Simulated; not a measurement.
**BH4+ (triplet): r2SCANh, wB97M-V, B2PLYP over a scan of the scale of all distances, cc-pVDZ**

How well do these functionals follow the top wave-function level for BH4+ (triplet) over a scan of the scale of all distances?

Program: an electronic-structure code, Gaussian basis. Level of theory: cc-pVDZ, all electrons in the functionals, frozen cores in the correlation of double hybrids and RPA. These are calculated values, not measurements.

Plan: r2SCANh, wB97M-V, B2PLYP, at 0.872; 1.000; 1.140; 1.276; 1.499; 1.739; 2.030; 2.434.

20 further runs of the same task are left out: 2 for a known fault of the program, 1 for a mislabelled method, 13 that didn't finish, 4 set aside as unsound or not needed.

## (1) What is computed

The geometry derives from a PBE0/def2-TZVP stationary point (not a proven minimum). All distances are scaled together.

5 atoms, charge 1, spin multiplicity 3.

Atoms are counted from 1 here; the program's logs count them from 0.

Bond lengths: B1–H2 1.256 Å, B1–H3 1.256 Å, B1–H4 1.256 Å, B1–H5 1.256 Å. Angles: H2–B1–H3 65.3°, H2–B1–H4 135.2°, H2–B1–H5 135.2°, H3–B1–H4 135.2°, H3–B1–H5 135.2°, H4–B1–H5 65.3°.

No dispersion term is added; wB97M-V holds VV10 nonlocal correlation.

The geometry shown and the zero of energy belong to the point 1.000. The yardstick, FCI, and other wave-function levels (R restricted, U unrestricted, valence and pair active spaces) come from earlier runs.

## (2) r2SCANh, 0.872

File in.yaml:

```yaml
crystal:
  periodic: [false, false, false]
  atoms:
    - {symbol: B, position_ang: [0.000000, 0.000000, 0.000000]}
    - {symbol: H, position_ang: [0.411998, 0.424049, 0.921969]}
    - {symbol: H, position_ang: [-0.423609, -0.410611, 0.922790]}
    - {symbol: H, position_ang: [-0.411508, 0.411062, -0.928050]}
    - {symbol: H, position_ang: [0.423119, -0.424501, -0.916709]}
basis:
  gaussian: {orbitals: cc-pVDZ}
total_charge: 1
magnetization: {spin_polarized: true, initial_magnetization: 2}
hamiltonian: {xc: {name: r2SCANh}}
```

Run with:

```sh
> dft run in.yaml --threads 1 --pin off --events-out ev --progress --plain --max-ram 2393MiB
```

The log of the run, cut to the lines that bear on the results:

```text
Functional definition: r2SCANh
  name "r2SCANh"
  cite "Bursch, Neugebauer, Ehlert & Grimme, J. Chem. Phys. 156, 134105 (2022) doi:10.1063/5.0086040"
  cite "Furness, Kaplan, Ning, Perdew & Sun, J. Phys. Chem. Lett. 11, 8208 (2020) doi:10.1021/acs.jpclett.0c02405"
  cite "Furness, Kaplan, Ning, Perdew & Sun, J. Phys. Chem. Lett. 11, 9248 (2020) doi:10.1021/acs.jpclett.0c03077"
  parent r2scan
[...]
386 factors; their error is unknown
[...]
mean field -725.01726484 eV, -26.6438930484 hartree, gradient 2.3e-5 eV, S^2 2.006218; 0 other end points of the search recorded, 0 dependent functions left out
reference -725.01727333 eV, -26.6438933606 hartree; 5, 3 occupied and 29, 31 virtual orbitals, 386 factors
Total energy: -725.01727333 eV, -26.6438933606 hartree
```

Run time: 0.84 s. Hardware: 1 thread of Arm Neoverse V2, shared host.

From the report: ⟨S²⟩ of the determinant 2.006 (pure triplet: 2.00).

## (3) r2SCANh, 1.000

File in.yaml:

```yaml
crystal:
  periodic: [false, false, false]
  atoms:
    - {symbol: B, position_ang: [0.000000, 0.000000, 0.000000]}
    - {symbol: H, position_ang: [0.472475, 0.486295, 1.057304]}
    - {symbol: H, position_ang: [-0.485791, -0.470884, 1.058245]}
    - {symbol: H, position_ang: [-0.471913, 0.471402, -1.064277]}
    - {symbol: H, position_ang: [0.485229, -0.486813, -1.051272]}
basis:
  gaussian: {orbitals: cc-pVDZ}
total_charge: 1
magnetization: {spin_polarized: true, initial_magnetization: 2}
hamiltonian: {xc: {name: r2SCANh}}
```

Same command.

The log of the run, cut to the lines that bear on the results:

```text
Functional definition: r2SCANh
  name "r2SCANh"
  cite "Bursch, Neugebauer, Ehlert & Grimme, J. Chem. Phys. 156, 134105 (2022) doi:10.1063/5.0086040"
  cite "Furness, Kaplan, Ning, Perdew & Sun, J. Phys. Chem. Lett. 11, 8208 (2020) doi:10.1021/acs.jpclett.0c02405"
  cite "Furness, Kaplan, Ning, Perdew & Sun, J. Phys. Chem. Lett. 11, 9248 (2020) doi:10.1021/acs.jpclett.0c03077"
  parent r2scan
[...]
386 factors; their error is unknown
[...]
mean field -726.38676178 eV, -26.6942211329 hartree, gradient 4.5e-5 eV, S^2 2.006459; 0 other end points of the search recorded, 0 dependent functions left out
reference -726.38677028 eV, -26.6942214450 hartree; 5, 3 occupied and 29, 31 virtual orbitals, 386 factors
Total energy: -726.38677028 eV, -26.6942214450 hartree
```

Run time: 0.84 s. Hardware: 1 thread of Arm Neoverse V2, shared host.

From the report: ⟨S²⟩ of the determinant 2.006 (pure triplet: 2.00).

## (4) r2SCANh, 1.140

File in.yaml:

```yaml
crystal:
  periodic: [false, false, false]
  atoms:
    - {symbol: B, position_ang: [0.000000, 0.000000, 0.000000]}
    - {symbol: H, position_ang: [0.538621, 0.554376, 1.205327]}
    - {symbol: H, position_ang: [-0.553801, -0.536808, 1.206400]}
    - {symbol: H, position_ang: [-0.537981, 0.537398, -1.213276]}
    - {symbol: H, position_ang: [0.553161, -0.554967, -1.198450]}
basis:
  gaussian: {orbitals: cc-pVDZ}
total_charge: 1
magnetization: {spin_polarized: true, initial_magnetization: 2}
hamiltonian: {xc: {name: r2SCANh}}
```

Same command.

The log of the run, cut to the lines that bear on the results:

```text
Functional definition: r2SCANh
  name "r2SCANh"
  cite "Bursch, Neugebauer, Ehlert & Grimme, J. Chem. Phys. 156, 134105 (2022) doi:10.1063/5.0086040"
  cite "Furness, Kaplan, Ning, Perdew & Sun, J. Phys. Chem. Lett. 11, 8208 (2020) doi:10.1021/acs.jpclett.0c02405"
  cite "Furness, Kaplan, Ning, Perdew & Sun, J. Phys. Chem. Lett. 11, 9248 (2020) doi:10.1021/acs.jpclett.0c03077"
  parent r2scan
[...]
386 factors; their error is unknown
[...]
mean field -725.60452205 eV, -26.6654743531 hartree, gradient 2.0e-5 eV, S^2 2.006933; 0 other end points of the search recorded, 0 dependent functions left out
reference -725.60453076 eV, -26.6654746731 hartree; 5, 3 occupied and 29, 31 virtual orbitals, 386 factors
Total energy: -725.60453076 eV, -26.6654746731 hartree
```

Wall time 0.84 s (1 thread of Arm Neoverse V2, shared host).

From the report: ⟨S²⟩ of the determinant 2.007 (pure triplet: 2.00).

From 1.000: +18.0 kcal/mol.

## (5) r2SCANh, 1.276

File in.yaml:

```yaml
crystal:
  periodic: [false, false, false]
  atoms:
    - {symbol: B, position_ang: [0.000000, 0.000000, 0.000000]}
    - {symbol: H, position_ang: [0.602878, 0.620513, 1.349120]}
    - {symbol: H, position_ang: [-0.619869, -0.600848, 1.350321]}
    - {symbol: H, position_ang: [-0.602161, 0.601509, -1.358018]}
    - {symbol: H, position_ang: [0.619152, -0.621174, -1.341423]}
basis:
  gaussian: {orbitals: cc-pVDZ}
total_charge: 1
magnetization: {spin_polarized: true, initial_magnetization: 2}
hamiltonian: {xc: {name: r2SCANh}}
```

Launched as before.

The log of the run, cut to the lines that bear on the results:

```text
Functional definition: r2SCANh
  name "r2SCANh"
  cite "Bursch, Neugebauer, Ehlert & Grimme, J. Chem. Phys. 156, 134105 (2022) doi:10.1063/5.0086040"
  cite "Furness, Kaplan, Ning, Perdew & Sun, J. Phys. Chem. Lett. 11, 8208 (2020) doi:10.1021/acs.jpclett.0c02405"
  cite "Furness, Kaplan, Ning, Perdew & Sun, J. Phys. Chem. Lett. 11, 9248 (2020) doi:10.1021/acs.jpclett.0c03077"
  parent r2scan
[...]
386 factors; their error is unknown
[...]
mean field -723.89459289 eV, -26.6026356152 hartree, gradient 6.3e-5 eV, S^2 2.009586; 0 other end points of the search recorded, 0 dependent functions left out
reference -723.89460191 eV, -26.6026359469 hartree; 5, 3 occupied and 29, 31 virtual orbitals, 386 factors
Total energy: -723.89460191 eV, -26.6026359469 hartree
```

Run time: 0.9 s. Hardware: 1 thread of Arm Neoverse V2, shared host.

From the report: ⟨S²⟩ of the determinant 2.010 (pure triplet: 2.00).

From 1.000: +57.5 kcal/mol.

## (6) r2SCANh, 1.499

File in.yaml:

```yaml
crystal:
  periodic: [false, false, false]
  atoms:
    - {symbol: B, position_ang: [0.000000, 0.000000, 0.000000]}
    - {symbol: H, position_ang: [0.708240, 0.728956, 1.584899]}
    - {symbol: H, position_ang: [-0.728200, -0.705855, 1.586310]}
    - {symbol: H, position_ang: [-0.707397, 0.706631, -1.595351]}
    - {symbol: H, position_ang: [0.727358, -0.729733, -1.575857]}
basis:
  gaussian: {orbitals: cc-pVDZ}
total_charge: 1
magnetization: {spin_polarized: true, initial_magnetization: 2}
hamiltonian: {xc: {name: r2SCANh}}
```

Launched as before.

The log of the run, cut to the lines that bear on the results:

```text
Functional definition: r2SCANh
  name "r2SCANh"
  cite "Bursch, Neugebauer, Ehlert & Grimme, J. Chem. Phys. 156, 134105 (2022) doi:10.1063/5.0086040"
  cite "Furness, Kaplan, Ning, Perdew & Sun, J. Phys. Chem. Lett. 11, 8208 (2020) doi:10.1021/acs.jpclett.0c02405"
  cite "Furness, Kaplan, Ning, Perdew & Sun, J. Phys. Chem. Lett. 11, 9248 (2020) doi:10.1021/acs.jpclett.0c03077"
  parent r2scan
[...]
386 factors; their error is unknown
[...]
mean field -720.71821454 eV, -26.4859058639 hartree, gradient 2.6e-5 eV, S^2 2.040856; 1 other end points of the search recorded, 0 dependent functions left out
reference -720.71822424 eV, -26.4859062204 hartree; 5, 3 occupied and 29, 31 virtual orbitals, 386 factors
Total energy: -720.71822424 eV, -26.4859062204 hartree
```

Run time: 1.1 s. Hardware: 1 thread of Arm Neoverse V2, shared host.

From the report: ⟨S²⟩ of the determinant 2.041 (pure triplet: 2.00).

From 1.000: +130.7 kcal/mol.

## (7) r2SCANh, 1.739

File in.yaml:

```yaml
crystal:
  periodic: [false, false, false]
  atoms:
    - {symbol: B, position_ang: [0.000000, 0.000000, 0.000000]}
    - {symbol: H, position_ang: [0.821634, 0.845667, 1.838652]}
    - {symbol: H, position_ang: [-0.844790, -0.818867, 1.840289]}
    - {symbol: H, position_ang: [-0.820656, 0.819768, -1.850778]}
    - {symbol: H, position_ang: [0.843813, -0.846568, -1.828163]}
basis:
  gaussian: {orbitals: cc-pVDZ}
total_charge: 1
magnetization: {spin_polarized: true, initial_magnetization: 2}
hamiltonian: {xc: {name: r2SCANh}}
```

Launched as before.

The log of the run, cut to the lines that bear on the results:

```text
Functional definition: r2SCANh
  name "r2SCANh"
  cite "Bursch, Neugebauer, Ehlert & Grimme, J. Chem. Phys. 156, 134105 (2022) doi:10.1063/5.0086040"
  cite "Furness, Kaplan, Ning, Perdew & Sun, J. Phys. Chem. Lett. 11, 8208 (2020) doi:10.1021/acs.jpclett.0c02405"
  cite "Furness, Kaplan, Ning, Perdew & Sun, J. Phys. Chem. Lett. 11, 9248 (2020) doi:10.1021/acs.jpclett.0c03077"
  parent r2scan
[...]
386 factors; their error is unknown
[...]
mean field -718.47304432 eV, -26.4033973802 hartree, gradient 8.5e-6 eV, S^2 2.752000; 7 other end points of the search recorded, 0 dependent functions left out
reference -718.47305530 eV, -26.4033977836 hartree; 5, 3 occupied and 29, 31 virtual orbitals, 386 factors
Total energy: -718.47305530 eV, -26.4033977836 hartree
```

Wall time 2.9 s (1 thread of Arm Neoverse V2, shared host).

From the report: ⟨S²⟩ of the determinant 2.752 (pure triplet: 2.00). The determinant is far from a pure spin state, so its energy mixes those of several spin states (harmless only where they are near-degenerate, as at dissociation).

From 1.000: +182.5 kcal/mol.

## (8) r2SCANh, 2.030

File in.yaml:

```yaml
crystal:
  periodic: [false, false, false]
  atoms:
    - {symbol: B, position_ang: [0.000000, 0.000000, 0.000000]}
    - {symbol: H, position_ang: [0.959124, 0.987179, 2.146327]}
    - {symbol: H, position_ang: [-0.986155, -0.955894, 2.148238]}
    - {symbol: H, position_ang: [-0.957983, 0.956946, -2.160483]}
    - {symbol: H, position_ang: [0.985014, -0.988231, -2.134083]}
basis:
  gaussian: {orbitals: cc-pVDZ}
total_charge: 1
magnetization: {spin_polarized: true, initial_magnetization: 2}
hamiltonian: {xc: {name: r2SCANh}}
```

The command is unchanged.

The log of the run, cut to the lines that bear on the results:

```text
Functional definition: r2SCANh
  name "r2SCANh"
  cite "Bursch, Neugebauer, Ehlert & Grimme, J. Chem. Phys. 156, 134105 (2022) doi:10.1063/5.0086040"
  cite "Furness, Kaplan, Ning, Perdew & Sun, J. Phys. Chem. Lett. 11, 8208 (2020) doi:10.1021/acs.jpclett.0c02405"
  cite "Furness, Kaplan, Ning, Perdew & Sun, J. Phys. Chem. Lett. 11, 9248 (2020) doi:10.1021/acs.jpclett.0c03077"
  parent r2scan
[...]
386 factors; their error is unknown
[...]
mean field -717.41230688 eV, -26.3644159984 hartree, gradient 1.4e-5 eV, S^2 2.955302; 6 other end points of the search recorded, 0 dependent functions left out
reference -717.41231927 eV, -26.3644164536 hartree; 5, 3 occupied and 29, 31 virtual orbitals, 386 factors
Total energy: -717.41231927 eV, -26.3644164536 hartree
```

Wall time 4.1 s (1 thread of Arm Neoverse V2, shared host).

From the report: ⟨S²⟩ of the determinant 2.955 (pure triplet: 2.00). The determinant is far from a pure spin state, so its energy mixes those of several spin states (harmless only where they are near-degenerate, as at dissociation).

From 1.000: +207.0 kcal/mol.

## (9) r2SCANh, 2.434

File in.yaml:

```yaml
crystal:
  periodic: [false, false, false]
  atoms:
    - {symbol: B, position_ang: [0.000000, 0.000000, 0.000000]}
    - {symbol: H, position_ang: [1.150004, 1.183642, 2.573478]}
    - {symbol: H, position_ang: [-1.182414, -1.146131, 2.575769]}
    - {symbol: H, position_ang: [-1.148636, 1.147392, -2.590451]}
    - {symbol: H, position_ang: [1.181047, -1.184903, -2.558797]}
basis:
  gaussian: {orbitals: cc-pVDZ}
total_charge: 1
magnetization: {spin_polarized: true, initial_magnetization: 2}
hamiltonian: {xc: {name: r2SCANh}}
```

The command is unchanged.

The log of the run, cut to the lines that bear on the results:

```text
Functional definition: r2SCANh
  name "r2SCANh"
  cite "Bursch, Neugebauer, Ehlert & Grimme, J. Chem. Phys. 156, 134105 (2022) doi:10.1063/5.0086040"
  cite "Furness, Kaplan, Ning, Perdew & Sun, J. Phys. Chem. Lett. 11, 8208 (2020) doi:10.1021/acs.jpclett.0c02405"
  cite "Furness, Kaplan, Ning, Perdew & Sun, J. Phys. Chem. Lett. 11, 9248 (2020) doi:10.1021/acs.jpclett.0c03077"
  parent r2scan
[...]
386 factors; their error is unknown
[...]
mean field -716.71311895 eV, -26.3387213157 hartree, gradient 3.5e-5 eV, S^2 2.988142; 18 other end points of the search recorded, 0 dependent functions left out
reference -716.71313351 eV, -26.3387218508 hartree; 5, 3 occupied and 29, 31 virtual orbitals, 386 factors
Total energy: -716.71313351 eV, -26.3387218508 hartree
```

Run time: 9.5 s. Hardware: 1 thread of Arm Neoverse V2, shared host.

From the report: ⟨S²⟩ of the determinant 2.988 (pure triplet: 2.00). The determinant is far from a pure spin state, so its energy mixes those of several spin states (harmless only where they are near-degenerate, as at dissociation).

From 1.000: +223.1 kcal/mol.

## (10) wB97M-V, 0.872

File in.yaml:

```yaml
crystal:
  periodic: [false, false, false]
  atoms:
    - {symbol: B, position_ang: [0.000000, 0.000000, 0.000000]}
    - {symbol: H, position_ang: [0.411998, 0.424049, 0.921969]}
    - {symbol: H, position_ang: [-0.423609, -0.410611, 0.922790]}
    - {symbol: H, position_ang: [-0.411508, 0.411062, -0.928050]}
    - {symbol: H, position_ang: [0.423119, -0.424501, -0.916709]}
basis:
  gaussian: {orbitals: cc-pVDZ}
total_charge: 1
magnetization: {spin_polarized: true, initial_magnetization: 2}
hamiltonian: {xc: {name: wB97M-V}}
output: {orbitals: {seedname: orbitals}}
```

The command is unchanged.

The log of the run, cut to the lines that bear on the results:

```text
Functional definition: wB97M-V
  name "wB97M-V"
  cite "Mardirossian & Head-Gordon, J. Chem. Phys. 144, 214110 (2016) doi:10.1063/1.4952647"
  cite "Becke, J. Chem. Phys. 107, 8554 (1997) doi:10.1063/1.475007"
  cite "Vydrov & Van Voorhis, J. Chem. Phys. 133, 244103 (2010) doi:10.1063/1.3521275"
  # Of w^i u^j: cxij and so on, Table III.
[...]
  gx(w, u) = 1 - cx + cx01*u + cx10*w
[...]
      + integral(e_c_pw_mod_opposite_spin*gos(b97_w_opposite, b97_u_opposite)) + vv10(b, c)
386 factors; their error is unknown
126 factors; integrals over basis functions are off by at most 2.2e-6 eV
[...]
mean field -724.38581216 eV, -26.6206875904 hartree, gradient 3.2e-5 eV, S^2 2.001522; 0 other end points of the search recorded, 0 dependent functions left out
reference -724.38584112 eV, -26.6206886548 hartree; 5, 3 occupied and 29, 31 virtual orbitals, 386 factors
Total energy: -724.38584112 eV, -26.6206886548 hartree
```

Wall time 1.4 s (1 thread of Arm Neoverse V2, shared host).

From the report: ⟨S²⟩ of the determinant 2.002 (pure triplet: 2.00).

## (11) wB97M-V, 1.000

File in.yaml:

```yaml
crystal:
  periodic: [false, false, false]
  atoms:
    - {symbol: B, position_ang: [0.000000, 0.000000, 0.000000]}
    - {symbol: H, position_ang: [0.472475, 0.486295, 1.057304]}
    - {symbol: H, position_ang: [-0.485791, -0.470884, 1.058245]}
    - {symbol: H, position_ang: [-0.471913, 0.471402, -1.064277]}
    - {symbol: H, position_ang: [0.485229, -0.486813, -1.051272]}
basis:
  gaussian: {orbitals: cc-pVDZ}
total_charge: 1
magnetization: {spin_polarized: true, initial_magnetization: 2}
hamiltonian: {xc: {name: wB97M-V}}
output: {orbitals: {seedname: orbitals}}
```

The command is unchanged.

The log of the run, cut to the lines that bear on the results:

```text
Functional definition: wB97M-V
  name "wB97M-V"
  cite "Mardirossian & Head-Gordon, J. Chem. Phys. 144, 214110 (2016) doi:10.1063/1.4952647"
  cite "Becke, J. Chem. Phys. 107, 8554 (1997) doi:10.1063/1.475007"
  cite "Vydrov & Van Voorhis, J. Chem. Phys. 133, 244103 (2010) doi:10.1063/1.3521275"
  # Of w^i u^j: cxij and so on, Table III.
[...]
  gx(w, u) = 1 - cx + cx01*u + cx10*w
[...]
      + integral(e_c_pw_mod_opposite_spin*gos(b97_w_opposite, b97_u_opposite)) + vv10(b, c)
386 factors; their error is unknown
126 factors; integrals over basis functions are off by at most 4.4e-6 eV
[...]
mean field -725.78764522 eV, -26.6722040055 hartree, gradient 5.5e-5 eV, S^2 2.001423; 0 other end points of the search recorded, 0 dependent functions left out
reference -725.78767481 eV, -26.6722050928 hartree; 5, 3 occupied and 29, 31 virtual orbitals, 386 factors
Total energy: -725.78767481 eV, -26.6722050928 hartree
```

It took 1.5 s on 1 thread of Arm Neoverse V2, shared host.

From the report: ⟨S²⟩ of the determinant 2.001 (pure triplet: 2.00).

## (12) wB97M-V, 1.140

File in.yaml:

```yaml
crystal:
  periodic: [false, false, false]
  atoms:
    - {symbol: B, position_ang: [0.000000, 0.000000, 0.000000]}
    - {symbol: H, position_ang: [0.538621, 0.554376, 1.205327]}
    - {symbol: H, position_ang: [-0.553801, -0.536808, 1.206400]}
    - {symbol: H, position_ang: [-0.537981, 0.537398, -1.213276]}
    - {symbol: H, position_ang: [0.553161, -0.554967, -1.198450]}
basis:
  gaussian: {orbitals: cc-pVDZ}
total_charge: 1
magnetization: {spin_polarized: true, initial_magnetization: 2}
hamiltonian: {xc: {name: wB97M-V}}
output: {forces: true, orbitals: {seedname: orbitals}}
```

Same command.

The log of the run:

```text
Functional definition: wB97M-V
  name "wB97M-V"
  cite "Mardirossian & Head-Gordon, J. Chem. Phys. 144, 214110 (2016) doi:10.1063/1.4952647"
  cite "Becke, J. Chem. Phys. 107, 8554 (1997) doi:10.1063/1.475007"
  cite "Vydrov & Van Voorhis, J. Chem. Phys. 133, 244103 (2010) doi:10.1063/1.3521275"
  # Of w^i u^j: cxij and so on, Table III.
  parameter omega = 0.3/bohr
  parameter cx = 0.15
  parameter cx01 = 1.007
  parameter cx10 = 0.259
  parameter css00 = 0.443
  parameter css04 = -1.437
  parameter css10 = -4.535
  parameter css20 = -3.390
  parameter css43 = 4.278
  parameter cos00 = 1.000
  parameter cos10 = 1.358
  parameter cos20 = 2.924
  parameter cos21 = -8.812
  parameter cos60 = -1.390
  parameter cos61 = 9.142
  parameter b = 6.0
  parameter c = 0.01
  gx(w, u) = 1 - cx + cx01*u + cx10*w
  gss(w, u) = css00 + css04*u^4 + css10*w + css20*w^2 + css43*w^4*u^3
  gos(w, u) = cos00 + cos10*w + (cos20 + cos21*u)*w^2 + (cos60 + cos61*u)*w^6
  exchange = spin_sum(e_x_unif_sr(omega)*gx(b97_w, b97_u_x)) + cx*exact_x_sr(omega) + exact_x_lr(omega)
  correlation = spin_sum(e_c_pw_mod_same_spin*gss(b97_w, b97_u_same))
      + integral(e_c_pw_mod_opposite_spin*gos(b97_w_opposite, b97_u_opposite)) + vv10(b, c)
305 factors; integrals over basis functions are off by at most 1.1e-3 eV
126 factors; integrals over basis functions are off by at most 1.5e-5 eV
mean field evaluation 1: about -724.5895 eV, gradient 7.6e0 eV
mean field evaluation 2: about -724.9889 eV, gradient 2.6e0 eV
mean field evaluation 4: about -725.0409 eV, gradient 3.3e-2 eV
mean field evaluation 8: about -725.0392 eV, gradient 3.7e-4 eV
mean field -725.03919927 eV, -26.6446991240 hartree, gradient 7.3e-5 eV, S^2 2.001709; 0 other end points of the search recorded, 0 dependent functions left out
the calculation of the forces begins
reference -725.03922984 eV, -26.6447002474 hartree; 5, 3 occupied and 29, 31 virtual orbitals, 305 factors
Total energy: -725.03922984 eV, -26.6447002474 hartree
Atom 0 at     0.000000     0.000000     0.000000 Å, force    -0.000000     0.000000     0.000005 eV/Å
Atom 1 at     0.538621     0.554376     1.205327 Å, force    -0.720994    -0.743595    -1.724758 eV/Å
Atom 2 at    -0.553801    -0.536808     1.206400 Å, force     0.742715     0.718456    -1.726196 eV/Å
Atom 3 at    -0.537981     0.537398    -1.213276 Å, force     0.720136    -0.719247     1.735407 eV/Å
Atom 4 at     0.553161    -0.554967    -1.198450 Å, force    -0.741858     0.744386     1.715542 eV/Å
Dipole moment:    -0.000000     0.000000     0.000000 e Å
```

Run time: 1.8 s. Hardware: 1 thread of Arm Neoverse V2, shared host.

From the report: ⟨S²⟩ of the determinant 2.002 (pure triplet: 2.00).

From 1.000: +17.3 kcal/mol.

(Continued in part 2 of 3.)
